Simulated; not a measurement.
According to PBE (plane waves, PAW), TiPbO₃ in the cubic perovskite structure (Pm-3m) relaxes to a = 3.967 Å. Ti has 6 nearest neighbours from 1.98 Å (octahedral); Pb has 12 nearest neighbours from 2.80 Å (cuboctahedral). Against the elements it lies at -2.25 eV/atom, with no fitted shifts.

The Kohn–Sham gap is 1.66 eV (smallest direct gap 1.67 eV). The valence maximum lies at X and the conduction minimum at Γ. Gap from PBE with spin–orbit coupling: 1.62 eV. The hole mass is 0.24, 0.77, 0.77 mₑ (principal values).

An equation-of-state fit gives a bulk modulus of 173 GPa.

Measured, for comparison: a (Å) 3.930 [0 K or low temperature; 0 K; as given in D. I. Bilc, R. Orlando, R. Shaltaf et al., Physical Review B (2008), arXiv:0805.0753] against 3.967. The calculation is for a static lattice.

This is a known high-temperature phase of the composition, computed here at zero pressure and temperature. Symmetry was held in the PBE relaxation; whether a distortion lowers the energy is not shown. The run is not spin-polarised. The references are the lowest solids computed at this level, not always the standard phases (solids in place of the gases). Scalar-relativistic: spin–orbit coupling is off unless named, which matters more the heavier the elements.

Potentials: the earlier of the program's two PAW sets.
